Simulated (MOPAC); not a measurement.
**PM7 run of C5H12O (SMILES COC(C)(C)C)**

Aim: the adiabatic ionisation energy of C5H12O at PM7, from 2 runs. 

The results are computed with MOPAC 23.2.5.

5 further runs of the same task are left out: 5 set aside as unsound or not needed.

**Measured values to compare with.**

CRC Handbook of Chemistry and Physics quotes, for the gas at 298.15 K: heat of formation -67.8 kcal/mol.

How close the calculation comes is told below.

### Step 1. The molecule

C5H12O: 18 atoms, total charge 0, spin state singlet. SMILES: `COC(C)(C)C`. All atoms were displaced at random from a relaxed shape. The run starts from this shape.

Some bond lengths: C1–O2 1.399 Å, O2–C3 1.431 Å, C3–C4 1.549 Å, C3–C5 1.536 Å, C3–C6 1.529 Å, C1–H7 1.084 Å, C1–H8 1.101 Å, C1–H9 1.111 Å, C4–H10 1.101 Å, C4–H11 1.064 Å, C4–H12 1.110 Å, C5–H13 1.074 Å, C5–H14 1.083 Å, C5–H15 1.092 Å, C6–H16 1.086 Å, C6–H17 1.100 Å. Some angles: C1–O2–C3 117.7°, O2–C3–C4 110.5°, O2–C3–C5 104.0°, O2–C3–C6 113.0°, C4–C3–C5 109.7°, C4–C3–C6 109.2°, C5–C3–C6 110.3°, O2–C1–H7 105.8°, O2–C1–H8 112.5°, O2–C1–H9 113.0°.

### Step 2. A structure relaxation at PM7

mol.mop

```
PM7 GNORM=0.02 CYCLES=300 EF GRADIENTS BONDS DISP THREADS=1 AUX(PRECISION=6)
PM7 optimise

C      1.117398 +1    -0.952756 +1     1.534537 +1
O      0.940659 +1     0.249223 +1     0.841149 +1
C     -0.068739 +1     0.290532 +1    -0.171678 +1
C      0.254400 +1    -0.718137 +1    -1.301963 +1
C      0.011323 +1     1.723774 +1    -0.716855 +1
C     -1.469927 +1     0.006345 +1     0.370869 +1
H      1.909614 +1    -0.766531 +1     2.251360 +1
H      1.447616 +1    -1.773236 +1     0.878841 +1
H      0.205068 +1    -1.278661 +1     2.079380 +1
H      1.295044 +1    -0.580747 +1    -1.633952 +1
H      0.107092 +1    -1.724351 +1    -0.989690 +1
H     -0.405029 +1    -0.516080 +1    -2.171440 +1
H      0.999114 +1     1.921948 +1    -1.089923 +1
H     -0.729780 +1     1.858324 +1    -1.494721 +1
H     -0.192873 +1     2.421204 +1     0.098259 +1
H     -2.212875 +1     0.226350 +1    -0.390177 +1
H     -1.662053 +1     0.636843 +1     1.251309 +1
H     -1.582105 +1    -1.024217 +1     0.685163 +1
```

The run is started by

```sh
$ mopac mol.mop
```

mol.out:

```text
MOPAC v23.2.5
PM7 CALCULATION RESULTS
[...]
 *  GNORM      - EXIT WHEN GRADIENT NORM DROPS BELOW 0.020
[...]
           Empirical Formula: C5 H12 O  =    18 atoms
      MOLECULAR POINT GROUP   :   C1
[...]
 CYCLE:     1 TIME:   0.004 TIME LEFT:  2.00D  GRAD.:    57.852 HEAT: -66.21493
[...]
 CYCLE:    68 TIME:   0.004 TIME LEFT:  2.00D  GRAD.:     0.018 HEAT: -68.20958
[...]
     SCF FIELD WAS ACHIEVED
[...]
                              SUM =        -68.20958 KCAL/MOL = FINAL HEAT OF FORMATION
          TOTAL ENERGY            =      -1071.88093 EV
          ELECTRONIC ENERGY       =      -4842.65736 EV
          CORE-CORE REPULSION     =       3770.77643 EV
          COSMO AREA              =        139.58 SQUARE ANGSTROMS
          COSMO VOLUME            =        135.74 CUBIC ANGSTROMS
          GRADIENT NORM           =          0.01804          =       0.00425 PER ATOM
          IONIZATION POTENTIAL    =          9.785887 EV
          HOMO LUMO ENERGIES (EV) =         -9.786  2.609
          NO. OF FILLED LEVELS    =         19
          MOLECULAR WEIGHT        =         88.1492         POINT GROUP:  Cs
[...]
                             CARTESIAN COORDINATES
   1    C        1.101272492    -0.950195014     1.520638264
   2    O        0.915393624     0.261433963     0.823268020
   3    C       -0.079322241     0.273737045    -0.192986986
   4    C        0.264099635    -0.721399484    -1.306670845
   5    C        0.022137959     1.721643005    -0.700168543
   6    C       -1.466568573    -0.003490835     0.396459272
   7    H        1.897817546    -0.696671770     2.232972994
   8    H        1.434991580    -1.747587404     0.850885598
   9    H        0.195388664    -1.244048676     2.057964184
  10    H        1.316025665    -0.621698883    -1.600607720
  11    H        0.104368759    -1.757410452    -0.994446530
  12    H       -0.349668476    -0.546740132    -2.195648910
  13    H        1.030938757     1.932269698    -1.075073282
[...]
              NET ATOMIC CHARGES AND DIPOLE CONTRIBUTIONS
  ATOM NO.   TYPE          CHARGE      No. of ELECS.   s-Pop       p-Pop
    1          C          -0.190601        4.1906     1.07874     3.11186
    2          O          -0.415406        6.4154     1.87698     4.53843
    3          C           0.332776        3.6672     1.07301     2.59422
    4          C          -0.506410        4.5064     1.06311     3.44330
    5          C          -0.476946        4.4769     1.06066     3.41629
    6          C          -0.506420        4.5064     1.06313     3.44329
    7          H           0.141694        0.8583     0.85831
    8          H           0.118813        0.8812     0.88119
    9          H           0.118809        0.8812     0.88119
   10          H           0.159419        0.8406     0.84058
   11          H           0.147738        0.8523     0.85226
   12          H           0.151989        0.8480     0.84801
[...]
 DIPOLE           X         Y         Z       TOTAL
 POINT-CHG.    -0.903    -1.122    -0.446     1.508
 HYBRID        -0.016     0.011    -0.020     0.028
 SUM           -0.919    -1.111    -0.466     1.516
[...]
 * JOB ENDED NORMALLY *
[...]
```

Wall time 0.32 s (1 thread of Arm Neoverse N1, shared host).

The path in brief:

```tsv
step	energy from the first frame kept (eV)	largest force (eV/Å)
0	0.0000	1.0872
3	-0.0647	0.3724
6	-0.0752	0.2511
9	-0.0811	0.1852
12	-0.0844	0.0907
15	-0.0856	0.0765
18	-0.0859	0.0225
21	-0.0861	0.0113
24	-0.0862	0.0097
27	-0.0863	0.0086
30	-0.0863	0.0081
33	-0.0864	0.0093
36	-0.0864	0.0068
39	-0.0865	0.0039
42	-0.0865	0.0024
45	-0.0865	0.0020
48	-0.0865	0.0009
51	-0.0865	0.0006
54	-0.0865	0.0006
57	-0.0865	0.0005
60	-0.0865	0.0021
63	-0.0865	0.0007
66	-0.0865	0.0005
67	-0.0865	0.0003
```

After the run. Some bond lengths: C1–O2 1.410 Å, O2–C3 1.422 Å, C3–C4 1.532 Å, C3–C5 1.538 Å, C3–C6 1.533 Å, C1–H7 1.098 Å, C1–H8 1.094 Å, C1–H9 1.093 Å, C4–H10 1.097 Å, C4–H11 1.094 Å, C4–H12 1.094 Å, C5–H13 1.097 Å, C5–H14 1.092 Å, C5–H15 1.097 Å, C6–H16 1.094 Å, C6–H17 1.097 Å. Some angles: C1–O2–C3 116.9°, O2–C3–C4 110.9°, O2–C3–C5 101.4°, O2–C3–C6 110.9°, C4–C3–C5 110.9°, C4–C3–C6 111.4°, C5–C3–C6 110.9°, O2–C1–H7 102.6°, O2–C1–H8 111.3°, O2–C1–H9 111.4°.

### Step 3. The doublet cation: a structure relaxation at PM7

run.mop

```
DISP GNORM=0.05 CYCLES=300 DOUBLET CHARGE=1 UHF PM7 AUX(PRECISION=6) T=10M THREADS=1
PM7 optimise

C      1.101272 1    -0.950195 1     1.520638 1
O      0.915394 1     0.261434 1     0.823268 1
C     -0.079322 1     0.273737 1    -0.192987 1
C      0.264100 1    -0.721399 1    -1.306671 1
C      0.022138 1     1.721643 1    -0.700169 1
C     -1.466569 1    -0.003491 1     0.396459 1
H      1.897818 1    -0.696672 1     2.232973 1
H      1.434992 1    -1.747587 1     0.850886 1
H      0.195389 1    -1.244049 1     2.057964 1
H      1.316026 1    -0.621699 1    -1.600608 1
H      0.104369 1    -1.757410 1    -0.994447 1
H     -0.349668 1    -0.546740 1    -2.195649 1
H      1.030939 1     1.932270 1    -1.075073 1
H     -0.692138 1     1.913154 1    -1.504043 1
H     -0.171343 1     2.432322 1     0.112356 1
H     -2.256692 1     0.246539 1    -0.318141 1
H     -1.628058 1     0.598216 1     1.299131 1
H     -1.592347 1    -1.054439 1     0.672150 1
```

The run is started by

```sh
$ mopac run.mop
```

run.out:

```text
MOPAC v23.2.5
PM7 CALCULATION RESULTS
[...]
 *  GNORM      - EXIT WHEN GRADIENT NORM DROPS BELOW 0.050
[...]
           Empirical Formula: C5 H12 O  =    18 atoms
      MOLECULAR POINT GROUP   :   Cs
[...]
 CYCLE:     1 TIME:   0.012 TIME LEFT: 10.00M  GRAD.:    68.859 HEAT:  143.3132
[...]
 CYCLE:    99 TIME:   0.004 TIME LEFT:  9.99M  GRAD.:     0.042 HEAT:  138.3574
[...]
     SCF FIELD WAS ACHIEVED
[...]
                              SUM =        138.35739 KCAL/MOL = FINAL HEAT OF FORMATION
          TOTAL ENERGY            =      -1062.92200 EV
          ELECTRONIC ENERGY       =      -4815.56629 EV
          CORE-CORE REPULSION     =       3752.64429 EV
          COSMO AREA              =        140.66 SQUARE ANGSTROMS
          COSMO VOLUME            =        136.29 CUBIC ANGSTROMS
          GRADIENT NORM           =          0.04174          =       0.00984 PER ATOM
          IONIZATION POTENTIAL    =         16.893128 EV
          ALPHA SOMO LUMO (EV)    =        -16.893 -5.008
          BETA  SOMO LUMO (EV)    =        -17.218 -7.927
          NO. OF ALPHA ELECTRONS  =         19
          NO. OF BETA  ELECTRONS  =         18
          MOLECULAR WEIGHT        =         88.1492         POINT GROUP:  Cs
[...]
                             CARTESIAN COORDINATES
   1    C        1.023685446    -0.700332292     1.734073205
   2    O        1.087295700    -0.109748310     0.498893032
   3    C       -0.123891997     0.202573991    -0.285290758
   4    C        0.151279752    -0.650627394    -1.515928100
   5    C        0.112185865     1.687504851    -0.520505383
   6    C       -1.421797258    -0.108333104     0.396581949
   7    H        1.562616358    -0.004347825     2.433611793
   8    H        1.697606438    -1.597396882     1.677021576
   9    H        0.038375128    -0.971650386     2.137018479
  10    H        1.155967476    -0.502193904    -1.943762693
  11    H        0.019106899    -1.727570453    -1.334928171
  12    H       -0.556736460    -0.385829074    -2.326083966
  13    H        1.123633893     1.924016425    -0.888992090
[...]
              NET ATOMIC CHARGES AND DIPOLE CONTRIBUTIONS
  ATOM NO.   TYPE          CHARGE      No. of ELECS.   s-Pop       p-Pop
    1          C          -0.346524        4.3465     1.11125     3.23528
    2          O           0.173815        5.8262     1.89970     3.92649
    3          C           0.226659        3.7733     1.11541     2.65793
    4          C          -0.494629        4.4946     1.06458     3.43005
    5          C          -0.495907        4.4959     1.06423     3.43168
    6          C          -0.523774        4.5238     1.05932     3.46446
    7          H           0.246272        0.7537     0.75373
    8          H           0.244212        0.7558     0.75579
    9          H           0.203353        0.7966     0.79665
   10          H           0.190653        0.8093     0.80935
   11          H           0.185587        0.8144     0.81441
   12          H           0.212993        0.7870     0.78701
[...]
 DIPOLE           X         Y         Z       TOTAL
 POINT-CHG.     0.872    -0.884     1.979     2.336
 HYBRID         0.082     0.014    -0.002     0.084
 SUM            0.954    -0.870     1.977     2.361
[...]
                    (S**2)  =    0.758632
[...]
 * JOB ENDED NORMALLY *
[...]
```

It took 0.75 s on 1 thread of Arm Neoverse N1, shared host.

Steps, from the record of the run:

```tsv
step	energy from the first frame kept (eV)	largest force (eV/Å)
0	0.0000	1.7007
4	-0.1280	0.2116
8	-0.1341	0.1861
12	-0.1359	0.0660
16	-0.1370	0.0449
20	-0.1373	0.0254
24	-0.1397	0.1864
28	-0.1518	0.1336
32	-0.1702	0.2792
36	-0.1828	0.1074
40	-0.1934	0.1114
44	-0.2052	0.1513
48	-0.2116	0.0698
52	-0.2133	0.0420
56	-0.2144	0.0205
60	-0.2146	0.0092
64	-0.2147	0.0094
68	-0.2148	0.0035
72	-0.2148	0.0075
76	-0.2148	0.0046
80	-0.2149	0.0037
84	-0.2149	0.0012
88	-0.2149	0.0020
92	-0.2149	0.0023
96	-0.2149	0.0012
98	-0.2149	0.0007
```

After the run. Some bond lengths: C1–O2 1.371 Å, O2–C3 1.476 Å, C3–C4 1.523 Å, C3–C5 1.522 Å, C3–C6 1.499 Å, C1–H7 1.124 Å, C1–H8 1.123 Å, C1–H9 1.099 Å, C4–H10 1.102 Å, C4–H11 1.100 Å, C4–H12 1.108 Å, C5–H13 1.102 Å, C5–H14 1.108 Å, C5–H15 1.100 Å, C6–H16 1.111 Å, C6–H17 1.102 Å. Some angles: C1–O2–C3 122.1°, O2–C3–C4 99.4°, O2–C3–C5 99.3°, O2–C3–C6 115.1°, C4–C3–C5 113.2°, C4–C3–C6 114.1°, C5–C3–C6 114.0°, O2–C1–H7 105.8°, O2–C1–H8 105.7°, O2–C1–H9 118.6°.

### Step 4. Results

At PM7:

| quantity | value |
| --- | --- |
| run 1, PM7: total energy at the end | -39.39090 Eh |
| run 1, PM7: dipole moment | 1.52 D |
| run 1, PM7: HOMO energy | -9.79 eV |
| run 1, PM7: LUMO energy | 2.61 eV |
| run 1, PM7: HOMO–LUMO gap | 12.39 eV |
| run 1, PM7: dispersion energy | -4.87 kJ/mol |
| run 1, PM7: heat of formation | -68.2 kcal/mol |
| doublet cation: total energy at the end | -39.06166 Eh |
| doublet cation: HOMO energy (over α and β) | -16.89 eV |
| doublet cation: LUMO energy (over α and β) | -7.93 eV |
| doublet cation: dispersion energy | -5.00 kJ/mol |
| doublet cation: heat of formation | 138.4 kcal/mol |
| doublet cation: ⟨S²⟩ | 0.759 |
| adiabatic ionisation energy (to the doublet cation, no zero-point term) | 8.958 eV |

The adiabatic ionisation energy (to the doublet cation, no zero-point term) is 8.96 eV (207 kcal/mol). The optimisation (run 1, PM7) took 67 steps and changed the energy by -0.086 eV. The measured heat of formation at 298 K is -67.8 kcal/mol (CRC Handbook of Chemistry and Physics); the method is off by -0.4 kcal/mol. The optimisation (doublet cation) took 98 steps and changed the energy by -0.215 eV.
